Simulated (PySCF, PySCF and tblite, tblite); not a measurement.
# C₅H₁₀O: conformers and averaged spectra, part 2 of 3

PySCF and tblite. Atoms count from 0. Earlier steps stand in the parts before.

## Step 9: Couplings, conformer 1: B3LYP/pcSseg-1+pcJ-1

What the job is given:

```
{"job": {"xc": "B3LYP", "basis": {"default": "pcSseg-1", "H": "pcJ-1"}, "nuclei": ["H", "F", "P", "Si", "B"], "kind": "j"}, "charge": 0, "multiplicity": 1}
C      2.133569    -0.226014    -0.237033
C      0.906093     0.292118     0.471098
O      0.965415     0.775271     1.576504
C     -0.418971     0.164513    -0.273285
C     -0.978322    -1.241038    -0.027799
C     -1.398536     1.241738     0.163530
H      2.406262     0.484403    -1.035577
H      1.945907    -1.195296    -0.723163
H      2.969767    -0.306952     0.468532
H     -0.207385     0.262832    -1.353296
H     -1.187016    -1.387176     1.043566
H     -1.920130    -1.381243    -0.579514
H     -0.281981    -2.030749    -0.349036
H     -1.557574     1.189557     1.250273
H     -2.367861     1.118702    -0.342318
H     -1.016834     2.248277    -0.063891
```

The program printed:

```text
coarse grid: 12720 points
cycle   1  E = -271.5553428245  dE =  5.035e-01  |g| = 8.807e-01  |ddm| = 2.956e+00
cycle   2  E = -271.0671823674  dE =  4.882e-01  |g| = 1.799e+00  |ddm| = 2.953e+00
cycle   3  E = -271.7013567530  dE = -6.342e-01  |g| = 2.409e-01  |ddm| = 2.408e+00
cycle   4  E = -271.7143548429  dE = -1.300e-02  |g| = 6.904e-02  |ddm| = 2.338e-01
cycle   5  E = -271.7154305462  dE = -1.076e-03  |g| = 1.322e-02  |ddm| = 5.949e-02
cycle   6  E = -271.7154661817  dE = -3.564e-05  |g| = 4.816e-03  |ddm| = 1.349e-02
cycle   7  E = -271.7154713331  dE = -5.151e-06  |g| = 9.742e-04  |ddm| = 4.936e-03
final grid: 120968 points
cycle   8  E = -271.7752314038  dE = -3.677e-05  |g| = 8.366e-03  |ddm| = 2.422e-02
cycle   9  E = -271.7751987430  dE =  3.266e-05  |g| = 1.536e-02  |ddm| = 1.677e-02
cycle  10  E = -271.7752455227  dE = -4.678e-05  |g| = 2.529e-03  |ddm| = 1.272e-02
cycle  11  E = -271.7752467915  dE = -1.269e-06  |g| = 1.547e-04  |ddm| = 2.029e-03
cycle  12  E = -271.7752467960  dE = -4.506e-09  |g| = 8.696e-05  |ddm| = 2.742e-04
cycle  13  E = -271.7752467979  dE = -1.835e-09  |g| = 1.877e-05  |ddm| = 9.550e-05
cycle  14  E = -271.7752467979  dE = -8.345e-11  |g| = 3.000e-06  |ddm| = 1.770e-05
converged SCF energy = -271.7752467979

Indirect spin-spin couplings (Hz)
  i      j    bonds     total        FC       PSO       DSO        SD
  6 H    7 H    2    -20.032   -20.000     2.252    -2.284         -
  6 H    8 H    2    -15.538   -15.427     2.415    -2.525         -
  6 H    9 H    4      0.913     0.744    -1.034     1.203         -
  6 H   10 H    5     -0.219    -0.010     1.134    -1.343         -
  6 H   11 H    5     -0.195    -0.041     0.898    -1.052         -
  6 H   12 H    5      0.159     0.251     0.464    -0.556         -
  6 H   14 H    5     -0.214    -0.080     0.752    -0.885         -
  7 H    8 H    2    -11.143   -10.998     2.473    -2.617         -
  7 H    9 H    4     -0.300    -0.413    -0.777     0.890         -
  7 H   12 H    5      0.307    -0.087    -2.043     2.437         -
  7 H   13 H    5     -0.185     0.006     0.944    -1.135         -
  7 H   15 H    5     -0.187    -0.021     0.849    -1.015         -
  8 H    9 H    4      1.319     1.528     1.316    -1.526         -
  8 H   10 H    5     -0.157    -0.020     0.607    -0.744         -
  8 H   13 H    5     -0.225    -0.034     0.899    -1.090         -
  8 H   14 H    5      0.211     0.409     1.138    -1.336         -
  9 H   10 H    3     15.138    15.514     2.293    -2.668         -
  9 H   11 H    3      5.447     5.515     0.204    -0.272         -
  9 H   12 H    3      3.415     3.461     0.163    -0.210         -
  9 H   13 H    3     14.616    14.987     2.305    -2.676         -
  9 H   14 H    3      2.765     2.857     0.316    -0.409         -
  9 H   15 H    3      4.082     4.146     0.147    -0.211         -
 10 H   11 H    2    -13.950   -13.830     2.238    -2.358         -
 10 H   12 H    2    -13.815   -13.711     2.182    -2.285         -
 10 H   14 H    4     -0.411    -0.291     0.335    -0.455         -
 10 H   15 H    4     -0.515    -0.276     1.328    -1.567         -
 11 H   12 H    2    -14.553   -14.440     2.267    -2.380         -
 11 H   13 H    4     -0.469    -0.325     0.468    -0.613         -
 11 H   15 H    4     -0.195     0.036     1.244    -1.475         -
 12 H   13 H    4     -0.560    -0.321     1.272    -1.511         -
 12 H   14 H    4     -0.178     0.052     1.260    -1.490         -
 12 H   15 H    4      3.403     3.639     1.531    -1.767         -
 13 H   14 H    2    -13.354   -13.243     2.276    -2.387         -
 13 H   15 H    2    -15.189   -15.114     2.110    -2.185         -
 14 H   15 H    2    -13.514   -13.398     2.325    -2.442         -
```

It took 36 s on 1 thread of Arm Neoverse N1, shared host; peak memory 0.95 GiB.

This run: HOMO -6.86 eV, LUMO -0.57 eV; dipole 2.82 D.

## Step 10: Couplings, conformer 2: B3LYP/pcSseg-1+pcJ-1

What the job is given:

```
{"job": {"xc": "B3LYP", "basis": {"default": "pcSseg-1", "H": "pcJ-1"}, "nuclei": ["H", "F", "P", "Si", "B"], "kind": "j"}, "charge": 0, "multiplicity": 1}
C      1.808260    -0.345304     0.464297
C      0.965901    -0.110607    -0.767130
O      1.467345    -0.008877    -1.861403
C     -0.542381     0.017313    -0.584611
C     -1.133216    -1.043315     0.337530
C     -0.875671     1.432322    -0.107658
H      1.690107    -1.389540     0.796462
H      1.496872     0.295066     1.303678
H      2.863644    -0.168119     0.221733
H     -0.951398    -0.108564    -1.599844
H     -2.230995    -0.963750     0.355182
H     -0.878907    -2.061843     0.005980
H     -0.781057    -0.924573     1.374604
H     -0.458435     2.190823    -0.786166
H     -0.481280     1.622291     0.903841
H     -1.966386     1.575622    -0.067905
```

The program printed:

```text
coarse grid: 12720 points
cycle   1  E = -271.5550461797  dE =  4.987e-01  |g| = 8.762e-01  |ddm| = 2.949e+00
cycle   2  E = -271.0897486753  dE =  4.653e-01  |g| = 1.769e+00  |ddm| = 3.054e+00
cycle   3  E = -271.6982771650  dE = -6.085e-01  |g| = 2.462e-01  |ddm| = 2.495e+00
cycle   4  E = -271.7118764373  dE = -1.360e-02  |g| = 6.852e-02  |ddm| = 2.372e-01
cycle   5  E = -271.7129481921  dE = -1.072e-03  |g| = 1.216e-02  |ddm| = 6.002e-02
cycle   6  E = -271.7129773368  dE = -2.914e-05  |g| = 4.617e-03  |ddm| = 1.218e-02
cycle   7  E = -271.7129820651  dE = -4.728e-06  |g| = 9.046e-04  |ddm| = 5.229e-03
final grid: 120968 points
cycle   8  E = -271.7734961532  dE = -4.288e-05  |g| = 7.581e-03  |ddm| = 2.552e-02
cycle   9  E = -271.7734702622  dE =  2.589e-05  |g| = 1.363e-02  |ddm| = 1.500e-02
cycle  10  E = -271.7735079961  dE = -3.773e-05  |g| = 2.453e-03  |ddm| = 1.154e-02
cycle  11  E = -271.7735091446  dE = -1.149e-06  |g| = 1.743e-04  |ddm| = 2.039e-03
cycle  12  E = -271.7735091509  dE = -6.353e-09  |g| = 7.738e-05  |ddm| = 3.030e-04
cycle  13  E = -271.7735091523  dE = -1.396e-09  |g| = 2.049e-05  |ddm| = 9.675e-05
cycle  14  E = -271.7735091524  dE = -9.732e-11  |g| = 3.824e-06  |ddm| = 1.885e-05
converged SCF energy = -271.7735091524

Indirect spin-spin couplings (Hz)
  i      j    bonds     total        FC       PSO       DSO        SD
  6 H    7 H    2    -19.884   -19.873     2.156    -2.168         -
  6 H    8 H    2    -15.829   -15.734     2.346    -2.442         -
  6 H    9 H    4     -0.499    -0.277     1.092    -1.314         -
  6 H   10 H    5      0.939     1.069     0.899    -1.029         -
  6 H   11 H    5      0.225     0.040    -1.128     1.313         -
  6 H   12 H    5      0.517     0.285    -1.308     1.540         -
  6 H   13 H    5     -0.303    -0.096     1.108    -1.315         -
  7 H    8 H    2    -11.307   -11.178     2.410    -2.539         -
  7 H   10 H    5     -0.348    -0.212     0.774    -0.910         -
  7 H   12 H    5      0.197    -0.074    -1.494     1.766         -
  7 H   14 H    5      0.254    -0.150    -2.095     2.499         -
  8 H    9 H    4      0.503     0.786     1.484    -1.767         -
  8 H   11 H    5     -0.221    -0.066     0.869    -1.024         -
  8 H   14 H    5     -0.153    -0.062     0.460    -0.550         -
  9 H   10 H    3      4.299     4.358     0.164    -0.223         -
  9 H   11 H    3      3.304     3.377     0.240    -0.313         -
  9 H   12 H    3     15.821    16.186     2.290    -2.655         -
  9 H   13 H    3      3.685     3.722     0.133    -0.170         -
  9 H   14 H    3     15.289    15.659     2.291    -2.661         -
  9 H   15 H    3      4.890     4.954     0.193    -0.257         -
 10 H   11 H    2    -14.680   -14.556     2.274    -2.398         -
 10 H   12 H    2    -14.801   -14.718     2.186    -2.269         -
 10 H   13 H    4     -0.382    -0.154     1.263    -1.491         -
 10 H   14 H    4     -0.427    -0.289     0.449    -0.586         -
 11 H   12 H    2    -13.291   -13.201     2.196    -2.286         -
 11 H   13 H    4      3.136     3.366     1.537    -1.767         -
 11 H   14 H    4     -0.579    -0.347     1.281    -1.513         -
 11 H   15 H    4     -0.347    -0.117     1.282    -1.511         -
 12 H   13 H    4     -0.491    -0.255     1.287    -1.523         -
 12 H   15 H    4     -0.423    -0.301     0.348    -0.470         -
 13 H   14 H    2    -13.468   -13.359     2.201    -2.310         -
 13 H   15 H    2    -14.581   -14.445     2.290    -2.426         -
 14 H   15 H    2    -14.455   -14.363     2.202    -2.294         -
```

Run time: 36 s. Hardware: 1 thread of Arm Neoverse N1, shared host; peak memory 0.95 GiB.

In short: HOMO -6.79 eV, LUMO -0.55 eV; dipole 2.93 D.

## Step 11: Excited states, conformer 1: PBE0/def2-SVPD in chloroform

What the job is given:

```
{"job": {"xc": "PBE0", "basis": "def2-SVPD", "nstates": 8, "ntriplets": 0, "solvent": "chloroform", "kind": "uv"}, "charge": 0, "multiplicity": 1}
C      2.133569    -0.226014    -0.237033
C      0.906093     0.292118     0.471098
O      0.965415     0.775271     1.576504
C     -0.418971     0.164513    -0.273285
C     -0.978322    -1.241038    -0.027799
C     -1.398536     1.241738     0.163530
H      2.406262     0.484403    -1.035577
H      1.945907    -1.195296    -0.723163
H      2.969767    -0.306952     0.468532
H     -0.207385     0.262832    -1.353296
H     -1.187016    -1.387176     1.043566
H     -1.920130    -1.381243    -0.579514
H     -0.281981    -2.030749    -0.349036
H     -1.557574     1.189557     1.250273
H     -2.367861     1.118702    -0.342318
H     -1.016834     2.248277    -0.063891
```

The program printed:

```text
coarse grid: 12720 points
cycle   1  E = -271.1180236136  dE =  4.771e-01  |g| = 7.512e-01  |ddm| = 5.333e+00
cycle   2  E = -270.8425127491  dE =  2.755e-01  |g| = 1.414e+00  |ddm| = 2.461e+00
cycle   3  E = -271.2320818040  dE = -3.896e-01  |g| = 1.536e-01  |ddm| = 1.818e+00
cycle   4  E = -271.2375788723  dE = -5.497e-03  |g| = 4.132e-02  |ddm| = 2.479e-01
cycle   5  E = -271.2379772534  dE = -3.984e-04  |g| = 7.687e-03  |ddm| = 7.088e-02
cycle   6  E = -271.2379899886  dE = -1.274e-05  |g| = 2.724e-03  |ddm| = 1.730e-02
cycle   7  E = -271.2379916677  dE = -1.679e-06  |g| = 5.496e-04  |ddm| = 4.735e-03
final grid: 120968 points
cycle   8  E = -271.2843872592  dE = -2.986e-05  |g| = 1.203e-02  |ddm| = 1.512e-01
cycle   9  E = -271.2843263125  dE =  6.095e-05  |g| = 2.133e-02  |ddm| = 3.884e-02
cycle  10  E = -271.2844175776  dE = -9.127e-05  |g| = 2.284e-03  |ddm| = 2.360e-02
cycle  11  E = -271.2844187102  dE = -1.133e-06  |g| = 1.414e-04  |ddm| = 2.732e-03
cycle  12  E = -271.2844187142  dE = -4.018e-09  |g| = 7.885e-05  |ddm| = 5.732e-04
cycle  13  E = -271.2844187157  dE = -1.531e-09  |g| = 1.653e-05  |ddm| = 1.716e-04
cycle  14  E = -271.2844187158  dE = -6.787e-11  |g| = 2.496e-06  |ddm| = 3.778e-05
converged SCF energy = -271.2844187158

Static polarisability (au): isotropic 79.413, principal 70.889 82.710 84.642

Singlet excitations
state   eV       nm        f      main configurations
  1   4.5140    274.7   0.00031   H->L 0.98
  2   6.8506    181.0   0.01761   H->L+1 0.97
  3   7.5623    164.0   0.01533   H-1->L 0.88, H-2->L 0.10
  4   7.7320    160.4   0.03227   H->L+2 0.78, H-2->L 0.16
  5   7.8800    157.3   0.04137   H->L+3 0.48, H->L+4 0.20, H-2->L 0.19
  6   7.9034    156.9   0.00163   H->L+3 0.35, H-2->L 0.29, H-3->L 0.11
  7   7.9351    156.2   0.03664   H->L+4 0.61, H-3->L 0.15, H->L+3 0.13
  8   7.9797    155.4   0.01517   H-3->L 0.54, H-2->L 0.21, H->L+4 0.12
```

Wall time 43 s (1 thread of Arm Neoverse N1, shared host); peak memory 0.93 GiB.

Key values: HOMO -7.26 eV, LUMO -0.45 eV; dipole 3.73 D; S1 4.51 eV.

## Step 12: Excited states, conformer 2: PBE0/def2-SVPD in chloroform

What the job is given:

```
{"job": {"xc": "PBE0", "basis": "def2-SVPD", "nstates": 8, "ntriplets": 0, "solvent": "chloroform", "kind": "uv"}, "charge": 0, "multiplicity": 1}
C      1.808260    -0.345304     0.464297
C      0.965901    -0.110607    -0.767130
O      1.467345    -0.008877    -1.861403
C     -0.542381     0.017313    -0.584611
C     -1.133216    -1.043315     0.337530
C     -0.875671     1.432322    -0.107658
H      1.690107    -1.389540     0.796462
H      1.496872     0.295066     1.303678
H      2.863644    -0.168119     0.221733
H     -0.951398    -0.108564    -1.599844
H     -2.230995    -0.963750     0.355182
H     -0.878907    -2.061843     0.005980
H     -0.781057    -0.924573     1.374604
H     -0.458435     2.190823    -0.786166
H     -0.481280     1.622291     0.903841
H     -1.966386     1.575622    -0.067905
```

The program printed:

```text
coarse grid: 12720 points
cycle   1  E = -271.1179844712  dE =  4.725e-01  |g| = 7.491e-01  |ddm| = 5.402e+00
cycle   2  E = -270.8472290927  dE =  2.708e-01  |g| = 1.406e+00  |ddm| = 2.717e+00
cycle   3  E = -271.2306020008  dE = -3.834e-01  |g| = 1.565e-01  |ddm| = 1.996e+00
cycle   4  E = -271.2363018102  dE = -5.700e-03  |g| = 4.222e-02  |ddm| = 2.580e-01
cycle   5  E = -271.2367232608  dE = -4.215e-04  |g| = 7.173e-03  |ddm| = 7.685e-02
cycle   6  E = -271.2367341212  dE = -1.086e-05  |g| = 2.647e-03  |ddm| = 1.633e-02
cycle   7  E = -271.2367356862  dE = -1.565e-06  |g| = 5.674e-04  |ddm| = 4.965e-03
final grid: 120968 points
cycle   8  E = -271.2836647377  dE = -3.745e-05  |g| = 1.149e-02  |ddm| = 1.538e-01
cycle   9  E = -271.2836075765  dE =  5.716e-05  |g| = 2.051e-02  |ddm| = 3.853e-02
cycle  10  E = -271.2836926746  dE = -8.510e-05  |g| = 2.179e-03  |ddm| = 2.424e-02
cycle  11  E = -271.2836936873  dE = -1.013e-06  |g| = 1.788e-04  |ddm| = 2.666e-03
cycle  12  E = -271.2836936947  dE = -7.391e-09  |g| = 6.937e-05  |ddm| = 6.814e-04
cycle  13  E = -271.2836936958  dE = -1.110e-09  |g| = 2.116e-05  |ddm| = 1.893e-04
cycle  14  E = -271.2836936959  dE = -1.112e-10  |g| = 2.751e-06  |ddm| = 4.661e-05
converged SCF energy = -271.2836936959

Static polarisability (au): isotropic 79.585, principal 72.051 80.657 86.049

Singlet excitations
state   eV       nm        f      main configurations
  1   4.4759    277.0   0.00045   H->L 0.99
  2   6.8930    179.9   0.02446   H->L+1 0.95
  3   7.4367    166.7   0.00225   H-1->L 0.91
  4   7.7587    159.8   0.07869   H->L+2 0.91
  5   7.8129    158.7   0.01306   H->L+4 0.57, H->L+3 0.29
  6   7.8644    157.7   0.00530   H->L+3 0.67, H->L+4 0.30
  7   7.9733    155.5   0.05254   H-2->L 0.78
  8   8.1819    151.5   0.01809   H-4->L 0.74, H-3->L 0.19
```

Wall time 43 s (1 thread of Arm Neoverse N1, shared host); peak memory 0.94 GiB.

This run: HOMO -7.23 eV, LUMO -0.47 eV; dipole 3.85 D; S1 4.48 eV.

## Step 13: Boltzmann average: properties at PBE0/pcSseg-1 in chloroform

What the job is given:

```
{"job": {"study": "conf", "smiles": "CC(=O)C(C)C", "search": {"seed": 2304, "n_embed": 90, "ff_keep": 14, "window": 3.0, "nmax": 8, "temps": [180, 230, 298.15, 330, 400], "t_ref": 298.15, "order": 0.002, "geom": true}, "level": {"nmr": {"xc": "PBE0", "basis": "pcSseg-1", "solvent": "chloroform"}, "sp": {"xc": "PBE0", "basis": "def2-TZVP", "solvent": "chloroform"}, "j": {"xc": "B3LYP", "basis": {"default": "pcSseg-1", "H": "pcJ-1"}, "nuclei": ["H", "F", "P", "Si", "B"], "top": 4}, "uv": {"xc": "PBE0", "basis": "def2-SVPD", "nstates": 8, "ntriplets": 0, "top": 4, "solvent": "chloroform"}}, "kind": "conf"}, "charge": 0, "multiplicity": 1}
C      2.133569    -0.226014    -0.237033
C      0.906093     0.292118     0.471098
O      0.965415     0.775271     1.576504
C     -0.418971     0.164513    -0.273285
C     -0.978322    -1.241038    -0.027799
C     -1.398536     1.241738     0.163530
H      2.406262     0.484403    -1.035577
H      1.945907    -1.195296    -0.723163
H      2.969767    -0.306952     0.468532
H     -0.207385     0.262832    -1.353296
H     -1.187016    -1.387176     1.043566
H     -1.920130    -1.381243    -0.579514
H     -0.281981    -2.030749    -0.349036
H     -1.557574     1.189557     1.250273
H     -2.367861     1.118702    -0.342318
H     -1.016834     2.248277    -0.063891
```

The program printed:

```text
conformer  sym    E(xTB)   E(DFT)   G(298.15 K)  weight  dipole/D
    1     C1      0.000    0.000    0.000   0.8180    3.586
    2     C1      0.120    0.509    0.890   0.1820    3.678

mean shielding (ppm) by class
class atoms           180 K      230 K   298.15 K      330 K      400 K
  0 C  0            154.442    154.652    154.878    154.964    155.118
  1 C  1            -36.887    -36.917    -36.948     -36.96    -36.982
  2 O  2           -294.981   -295.831   -296.746   -297.092   -297.716
  3 C  3            141.711    141.504    141.281    141.196    141.044
  4 C  4,5          164.861    164.827    164.791    164.777    164.752
  5 H  6,7,8          29.02     29.026     29.031     29.033     29.037
  6 H  9             28.832     28.849     28.866     28.873     28.885
  7 H  10,11,12       30.22     30.215      30.21     30.208     30.204
```

The search (ETKDG and KDG, MMFF94s, GFN2-xTB) embedded 90 structures, kept 2 distinct ones after the force field and 2 after xTB; 2 were carried on (window 3.0 kcal/mol at the search's own energies). Energies: PBE0/def2-TZVP in chloroform with D3(BJ).

The conformers at 298 K:

```csv
no.,group,mirror pair,ΔE xTB,ΔE DFT,ΔG,weight (%),μ (D),O2–C1–C3–C4 (°),"A, B, C (GHz)"
1,C1,yes,0.00,0.00,0.00,81.8,3.59,-95,"4.76, 2.86, 2.25"
2,C1,yes,0.12,0.51,0.89,18.2,3.68,136,"4.56, 2.74, 2.39"
```

Energies in kcal/mol. ΔG holds xTB vibrations and rotation, symmetry numbers and mirror pairs.

Weights (%) by temperature:

```csv
no.,180 K,230 K,298 K,330 K,400 K
1,90.4,86.3,81.8,80.1,77.1
2,9.6,13.7,18.2,19.9,22.9
```

Other ways of weighting, at the same temperature:

```csv
scheme,1,2,mean μ (D)
DFT free energy,82,18,3.60
"DFT energy, symmetry counted",70,30,3.61
DFT energy alone,70,30,3.61
"xTB energy, symmetry counted",55,45,3.63
xTB free energy,70,30,3.61
lowest conformer only,100,0,3.59
equal weights,50,50,3.63
```

Shifts against references run at the same level (¹³C TMS 185.2, ¹⁷O H2O 341.0, ¹H TMS 31.25 ppm of shielding), by class of atoms, at 298 K:

```csv
atoms,environment,no. 1,no. 2,average,measured
C1,ketone carbonyl carbon,222.0,222.7,222.1,–
C3,sp3 CH α to a carbonyl,43.0,48.0,43.9,41.6
C0,methyl carbon α to a carbonyl,31.2,26.1,30.3,–
"C4, C5",methyl carbon,20.2,21.0,20.4,18.2
H9,hydrogen on an sp3 CH α to a carbonyl,2.45,2.06,2.38,2.58
"H6, H7, H8",hydrogen on a methyl carbon α to a carbonyl,2.24,2.11,2.22,–
"H10, H11, H12 and 3 more",hydrogen on a methyl carbon,1.02,1.13,1.04,1.11
O2,ketone oxygen,634.0,654.5,637.7,–
```

Measured: solution, not stated per compound (mostly CDCl3 or CCl4); Pretsch, Buehlmann, Badertscher, Structure Determination of Organic Compounds, 4th ed. (2009).

Couplings (Hz, B3LYP/pcSseg-1+pcJ-1; one pair named for each class, the eight largest averages at most for each number of bonds), from conformers that hold 100 % of the weight:

```csv
pair,bonds,no. 1,no. 2,average
H6–H7,2,-15.6,-15.7,-15.6
H10–H11,2,-14.1,-14.2,-14.1
H9–H10,3,7.6,7.9,7.6
H6–H9,4,0.6,0.0,0.5
```

Effective distances for nuclear Overhauser effects, ⟨r⁻⁶⟩^(−1/6) as a mean over all pairs of two classes, so longer than the nearest pair where a class holds remote atoms (Å): H9···H10 2.62; H6···H9 2.89; H6···H10 3.51.

Lowest and brightest singlet by conformer (PBE0/def2-SVPD in chloroform): no. 1 4.51 and 7.88 eV; no. 2 4.48 and 7.76 eV.

[end of part 2 of 3]
